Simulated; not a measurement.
**N2 (singlet): from Hartree-Fock to the top rungs at distance N1–N2 = 1.089 Å, 6-31G**

Aim: climb from Hartree-Fock through coupled cluster and multireference methods for N2 (singlet) at one geometry and basis, and see what each rung misses.

The runs use an electronic-structure code, Gaussian basis; 6-31G, core rule «outside noble gas», up to 2 orbitals frozen.

The runs, in order: UHF; CCSD(T) on RHF; BCCD(T) on RHF; CISD; CCSDT(Q) on RHF; CISDTQ; CCSDTQ on RHF; CASSCF and MRCISD+Q, 2 electrons in 2 orbitals; CASSCF and NEVPT2, 2 electrons in 2 orbitals; CASSCF and MRCISD+Q, 10 electrons in 8 orbitals; CASSCF and NEVPT2, 10 electrons in 8 orbitals; Full CI.

23 further runs of the same task are left out: 15 that didn't finish, 8 set aside as unsound or not needed.

## (1) The geometry

The geometry derives from a PBE0/def2-TZVP stationary point (not a proven minimum). One bond is set to the value named and the two fragments are kept rigid.

2 atoms, charge 0, spin multiplicity 1.

Atoms are counted from 1 here; the program's logs count them from 0.

Bond lengths: N1–N2 1.089 Å.

In the tables R marks a restricted determinant and U an unrestricted one; 'pair' is the active space of 2 electrons in 2 orbitals; 'valence' is the active space of 10 electrons in 8 orbitals; energies count from the table's Hartree-Fock row.

## (2) UHF

The input, in.yaml:

```yaml
crystal:
  periodic: [false, false, false]
  atoms:
    - {symbol: N, position_ang: [0.000000, 0.000000, 0.000000]}
    - {symbol: N, position_ang: [0.000000, 0.000000, 1.089486]}
basis:
  gaussian: {orbitals: 6-31G}
magnetization: {spin_polarized: true, initial_magnetization: 0}
hamiltonian: {xc: hf}
output: {orbitals: {seedname: orbitals}}
```

The run is started by

```sh
> dft run in.yaml --threads 1 --pin off --events-out ev --progress --plain --max-ram 2393MiB
```

The program printed:

```text
Functional definition: HF
  name "HF"
  cite "Fock, Z. Phys. 61, 126 (1930) doi:10.1007/BF01340294"
  parent pbe
  exchange = exact_x
  correlation = 0
268 factors; integrals over basis functions are off by at most 1.3e-4 eV
mean field evaluation 1: about -2962.2024 eV, gradient 6.2e0 eV
mean field evaluation 2: about -2962.2196 eV, gradient 6.2e0 eV
mean field evaluation 4: about -2962.4494 eV, gradient 1.8e-1 eV
mean field evaluation 8: about -2962.4492 eV, gradient 1.3e-4 eV
mean field evaluation 16: about -2962.4028 eV, gradient 5.3e-1 eV
mean field -2962.44921799 eV, -108.8680007411 hartree, gradient 2.2e-5 eV, S^2 0.000000; 0 other end points of the search recorded, 0 dependent functions left out
reference -2962.44921799 eV, -108.8680007411 hartree; 7, 7 occupied and 11, 11 virtual orbitals, 268 factors
Total energy: -2962.44921799 eV, -108.8680007411 hartree
```

Wall time 0.12 s (1 thread of Arm Neoverse V1, shared host).

From the report: ⟨S²⟩ of the determinant 0.000 (pure singlet: 0.00).

The unrestricted search falls back on the restricted solution.

## (3) CCSD(T) on RHF

The input, in.yaml:

```yaml
crystal:
  periodic: [false, false, false]
  atoms:
    - {symbol: N, position_ang: [0.000000, 0.000000, 0.000000]}
    - {symbol: N, position_ang: [0.000000, 0.000000, 1.089486]}
basis:
  gaussian: {orbitals: 6-31G}
magnetization: {spin_polarized: false}
correlation: {method: ccsd_t, electrons: outside_noble_gas}
output: {forces: true}
```

Same command.

The program printed:

```text
Functional definition: HF
  name "HF"
  cite "Fock, Z. Phys. 61, 126 (1930) doi:10.1007/BF01340294"
  parent pbe
  exchange = exact_x
  correlation = 0
268 factors; integrals over basis functions are off by at most 1.3e-4 eV
mean field evaluation 1: about -2962.2024 eV, gradient 8.7e0 eV
mean field evaluation 2: about -2962.2196 eV, gradient 8.8e0 eV
mean field evaluation 4: about -2962.4494 eV, gradient 2.5e-1 eV
mean field evaluation 8: about -2962.4492 eV, gradient 1.3e-6 eV
mean field evaluation 16: about -2962.4492 eV, gradient 4.1e-2 eV
mean field -2962.44921799 eV, -108.8680007411 hartree, gradient 2.0e-6 eV, S^2 0.000000; 0 other end points of the search recorded, 0 dependent functions left out
2 core orbitals not correlated: weight in the atoms' cores, before any rotation towards them, 1.000 or more for the frozen orbitals, at most 0.000 for the correlated occupied ones
reference -2962.44921799 eV, -108.8680007411 hartree; 5, 5 occupied and 11, 11 virtual orbitals, 268 factors
second order -6.36281187 eV of doubles, -0.00000000 eV of singles
cycle   1  -5.75082529 eV  change    6.1e-1 eV  update   7.7e-2
cycle   2  -6.01338642 eV  change   -2.6e-1 eV  update   2.3e-2
cycle   3  -6.07978986 eV  change   -6.6e-2 eV  update   1.1e-2
cycle   4  -6.09469567 eV  change   -1.5e-2 eV  update   2.9e-3
cycle   5  -6.09384502 eV  change    8.5e-4 eV  update   3.9e-4
cycle   6  -6.09398963 eV  change   -1.4e-4 eV  update   8.9e-5
cycle   7  -6.09403589 eV  change   -4.6e-5 eV  update   1.7e-5
cycle   8  -6.09403065 eV  change    5.2e-6 eV  update   4.3e-6
perturbative correction -0.20010755 eV, -0.0073538169 hartree
the calculation of the forces begins
Total energy: -2968.74335620 eV, -109.0993060537 hartree
Atom 0 at     0.000000     0.000000     0.000000 Å, force     0.000000     0.000000    -6.622487 eV/Å
Atom 1 at     0.000000     0.000000     1.089486 Å, force     0.000000     0.000000     6.622487 eV/Å
Dipole moment:    -0.000000    -0.000000     0.000000 e Å
```

Wall time 0.21 s (1 thread of Arm Neoverse V1, shared host).

From the report: correlation -6.2941 eV; T1 0.012; largest double amplitude 0.11.

## (4) BCCD(T) on RHF

in.yaml, as its differences from that of step 3:

```diff
@@ -8,3 +8,2 @@
 magnetization: {spin_polarized: false}
-correlation: {method: ccsd_t, electrons: outside_noble_gas}
-output: {forces: true}
+correlation: {method: bccd_t, electrons: outside_noble_gas}
```

Launched as before.

The program printed:

```text
Functional definition: HF
  name "HF"
  cite "Fock, Z. Phys. 61, 126 (1930) doi:10.1007/BF01340294"
  parent pbe
  exchange = exact_x
  correlation = 0
268 factors; integrals over basis functions are off by at most 1.3e-4 eV
mean field evaluation 1: about -2962.2024 eV, gradient 8.7e0 eV
mean field evaluation 2: about -2962.2196 eV, gradient 8.8e0 eV
mean field evaluation 4: about -2962.4494 eV, gradient 2.5e-1 eV
mean field evaluation 8: about -2962.4492 eV, gradient 1.3e-6 eV
mean field evaluation 16: about -2962.4492 eV, gradient 4.1e-2 eV
mean field -2962.44921799 eV, -108.8680007411 hartree, gradient 2.0e-6 eV, S^2 0.000000; 0 other end points of the search recorded, 0 dependent functions left out
2 core orbitals not correlated: weight in the atoms' cores, before any rotation towards them, 1.000 or more for the frozen orbitals, at most 0.000 for the correlated occupied ones
reference -2962.44921799 eV, -108.8680007411 hartree; 5, 5 occupied and 11, 11 virtual orbitals, 268 factors
second order -6.36281187 eV of doubles, -0.00000000 eV of singles
cycle   1  -5.74543345 eV  change    6.2e-1 eV  update   7.7e-2
cycle   2  -5.99713130 eV  change   -2.5e-1 eV  update   2.4e-2
cycle   3  -6.06443385 eV  change   -6.7e-2 eV  update   1.1e-2
cycle   4  -6.07363910 eV  change   -9.2e-3 eV  update   3.0e-3
cycle   5  -6.07651026 eV  change   -2.9e-3 eV  update   6.4e-4
cycle   6  -6.07616213 eV  change    3.5e-4 eV  update   1.2e-4
cycle   7  -6.07625614 eV  change   -9.4e-5 eV  update   2.3e-5
cycle   8  -6.07626791 eV  change   -1.2e-5 eV  update   5.2e-6
perturbative correction -0.21799220 eV, -0.0080110654 hartree
Total energy: -2968.74347810 eV, -109.0993105335 hartree
```

Run time: 0.21 s. Hardware: 1 thread of Arm Neoverse V1, shared host.

From the report: correlation -6.2943 eV; largest double amplitude 0.11.

## (5) CISD

The input, in.yaml:

```yaml
crystal:
  periodic: [false, false, false]
  atoms:
    - {symbol: N, position_ang: [0.000000, 0.000000, 0.000000]}
    - {symbol: N, position_ang: [0.000000, 0.000000, 1.089486]}
basis:
  gaussian: {orbitals: 6-31G}
correlation: {active_space: {ras: {orbitals: [5, 0, 11], electrons: 10, max_holes: 2, max_particles: 2}, fixed_orbitals: true}}
```

Launched as before.

The program printed:

```text
Functional definition: HF
  name "HF"
  cite "Fock, Z. Phys. 61, 126 (1930) doi:10.1007/BF01340294"
  parent pbe
  exchange = exact_x
  correlation = 0
268 factors; integrals over basis functions are off by at most 1.3e-4 eV
mean field evaluation 1: about -2962.2024 eV, gradient 8.7e0 eV
mean field evaluation 2: about -2962.2196 eV, gradient 8.8e0 eV
mean field evaluation 4: about -2962.4494 eV, gradient 2.5e-1 eV
mean field evaluation 8: about -2962.4492 eV, gradient 1.3e-6 eV
mean field -2962.44921799 eV, -108.8680007411 hartree, gradient 2.0e-6 eV, S^2 0.000000; 0 other end points of the search recorded, 0 dependent functions left out
reference -2962.44921799 eV, -108.8680007411 hartree; 7, 7 occupied and 11, 11 virtual orbitals, 268 factors
state -2968.12993214 eV, -109.0767631354 hartree
Total energy: -2968.12993214 eV, -109.0767631354 hartree
```

Wall time 0.18 s (1 thread of Arm Neoverse V1, shared host).

From the report: 618 determinants.

## (6) CCSDT(Q) on RHF

The input, in.yaml:

```yaml
crystal:
  periodic: [false, false, false]
  atoms:
    - {symbol: N, position_ang: [0.000000, 0.000000, 0.000000]}
    - {symbol: N, position_ang: [0.000000, 0.000000, 1.089486]}
basis:
  gaussian: {orbitals: 6-31G}
magnetization: {spin_polarized: false}
correlation: {method: ccsdt_q, electrons: outside_noble_gas}
```

Same command.

The program printed:

```text
Functional definition: HF
  name "HF"
  cite "Fock, Z. Phys. 61, 126 (1930) doi:10.1007/BF01340294"
  parent pbe
  exchange = exact_x
  correlation = 0
406 factors; integrals over basis functions are off by at most 2.0e-8 eV
mean field evaluation 1: about -2962.2024 eV, gradient 8.7e0 eV
mean field evaluation 2: about -2962.2197 eV, gradient 8.8e0 eV
mean field evaluation 4: about -2962.4494 eV, gradient 2.5e-1 eV
mean field evaluation 8: about -2962.4493 eV, gradient 1.3e-6 eV
mean field evaluation 16: about -2962.4493 eV, gradient 4.1e-2 eV
mean field -2962.44932061 eV, -108.8680045121 hartree, gradient 2.0e-6 eV, S^2 0.000000; 0 other end points of the search recorded, 0 dependent functions left out
2 core orbitals not correlated: weight in the atoms' cores, before any rotation towards them, 1.000 or more for the frozen orbitals, at most 0.000 for the correlated occupied ones
reference -2962.44932061 eV, -108.8680045121 hartree; 5, 5 occupied and 11, 11 virtual orbitals, 406 factors
second order -6.36283524 eV of doubles, -0.00000000 eV of singles
cycle   1  -5.75082529 eV  change    6.1e-1 eV  update   8.8e-2
cycle   2  -6.12211870 eV  change   -3.7e-1 eV  update   3.7e-2
cycle   3  -6.29005519 eV  change   -1.7e-1 eV  update   1.4e-2
cycle   4  -6.28965621 eV  change    4.0e-4 eV  update   3.5e-3
cycle   5  -6.29241651 eV  change   -2.8e-3 eV  update   1.2e-3
cycle   6  -6.29318740 eV  change   -7.7e-4 eV  update   3.3e-4
cycle   7  -6.29304692 eV  change    1.4e-4 eV  update   8.6e-5
cycle   8  -6.29306457 eV  change   -1.8e-5 eV  update   2.4e-5
cycle   9  -6.29304912 eV  change    1.5e-5 eV  update   6.9e-6
cycle  10  -6.29304126 eV  change    7.9e-6 eV  update   2.1e-6
cycle  11  -6.29304589 eV  change   -4.6e-6 eV  update   7.9e-7
cycle  12  -6.29304533 eV  change    5.6e-7 eV  update   2.0e-7
perturbative correction -0.05145882 eV, -0.0018910769 hartree
Total energy: -2968.79382477 eV, -109.1011607394 hartree
```

It took 0.6 s on 1 thread of Arm Neoverse V1, shared host.

From the report: correlation -6.3445 eV; T1 0.010; largest double amplitude 0.11.

## (7) CISDTQ

The input, in.yaml:

```yaml
crystal:
  periodic: [false, false, false]
  atoms:
    - {symbol: N, position_ang: [0.000000, 0.000000, 0.000000]}
    - {symbol: N, position_ang: [0.000000, 0.000000, 1.089486]}
basis:
  gaussian: {orbitals: 6-31G}
correlation: {active_space: {ras: {orbitals: [5, 0, 11], electrons: 10, max_holes: 4, max_particles: 4}, fixed_orbitals: true}}
```

Same command.

The program printed:

```text
Functional definition: HF
  name "HF"
  cite "Fock, Z. Phys. 61, 126 (1930) doi:10.1007/BF01340294"
  parent pbe
  exchange = exact_x
  correlation = 0
268 factors; integrals over basis functions are off by at most 1.3e-4 eV
mean field evaluation 1: about -2962.2024 eV, gradient 8.7e0 eV
mean field evaluation 2: about -2962.2196 eV, gradient 8.8e0 eV
mean field evaluation 4: about -2962.4494 eV, gradient 2.5e-1 eV
mean field evaluation 8: about -2962.4492 eV, gradient 1.3e-6 eV
mean field -2962.44921799 eV, -108.8680007411 hartree, gradient 2.0e-6 eV, S^2 0.000000; 0 other end points of the search recorded, 0 dependent functions left out
reference -2962.44921799 eV, -108.8680007411 hartree; 7, 7 occupied and 11, 11 virtual orbitals, 268 factors
state -2968.75233241 eV, -109.0996359233 hartree
Total energy: -2968.75233241 eV, -109.0996359233 hartree
```

Wall time 2 s (1 thread of Arm Neoverse V1, shared host).

From the report: 69,876 determinants.

## (8) CCSDTQ on RHF

The input, in.yaml:

```yaml
crystal:
  periodic: [false, false, false]
  atoms:
    - {symbol: N, position_ang: [0.000000, 0.000000, 0.000000]}
    - {symbol: N, position_ang: [0.000000, 0.000000, 1.089486]}
basis:
  gaussian: {orbitals: 6-31G}
magnetization: {spin_polarized: false}
correlation: {method: ccsdtq, electrons: outside_noble_gas}
```

The command is unchanged.

The program printed:

```text
Functional definition: HF
  name "HF"
  cite "Fock, Z. Phys. 61, 126 (1930) doi:10.1007/BF01340294"
  parent pbe
  exchange = exact_x
  correlation = 0
406 factors; integrals over basis functions are off by at most 2.0e-8 eV
mean field evaluation 1: about -2962.2024 eV, gradient 8.7e0 eV
mean field evaluation 2: about -2962.2197 eV, gradient 8.8e0 eV
mean field evaluation 4: about -2962.4494 eV, gradient 2.5e-1 eV
mean field evaluation 8: about -2962.4493 eV, gradient 1.3e-6 eV
mean field evaluation 16: about -2962.4493 eV, gradient 4.1e-2 eV
mean field -2962.44932061 eV, -108.8680045121 hartree, gradient 2.0e-6 eV, S^2 0.000000; 0 other end points of the search recorded, 0 dependent functions left out
2 core orbitals not correlated: weight in the atoms' cores, before any rotation towards them, 1.000 or more for the frozen orbitals, at most 0.000 for the correlated occupied ones
reference -2962.44932061 eV, -108.8680045121 hartree; 5, 5 occupied and 11, 11 virtual orbitals, 406 factors
second order -6.36283524 eV of doubles, -0.00000000 eV of singles
cycle   1  -5.75082443 eV  change    6.1e-1 eV  update   8.9e-2
cycle   2  -6.16983619 eV  change   -4.2e-1 eV  update   4.2e-2
cycle   3  -6.31418873 eV  change   -1.4e-1 eV  update   1.5e-2
cycle   4  -6.33885951 eV  change   -2.5e-2 eV  update   4.2e-3
cycle   5  -6.34069611 eV  change   -1.8e-3 eV  update   1.5e-3
cycle   6  -6.33723935 eV  change    3.5e-3 eV  update   4.7e-4
cycle   7  -6.33718602 eV  change    5.3e-5 eV  update   1.4e-4
cycle   8  -6.33736330 eV  change   -1.8e-4 eV  update   5.2e-5
cycle   9  -6.33735896 eV  change    4.3e-6 eV  update   2.0e-5
cycle  10  -6.33733401 eV  change    2.5e-5 eV  update   6.5e-6
cycle  11  -6.33733904 eV  change   -5.0e-6 eV  update   2.1e-6
cycle  12  -6.33733648 eV  change    2.6e-6 eV  update   8.9e-7
cycle  13  -6.33733615 eV  change    3.3e-7 eV  update   3.3e-7
Total energy: -2968.78665676 eV, -109.1008973202 hartree
```

Run time: 4.3 s. Hardware: 1 thread of Arm Neoverse V1, shared host.

From the report: correlation -6.3373 eV; T1 0.010; largest double amplitude 0.12.

(Part 1 of 2 ends here.)
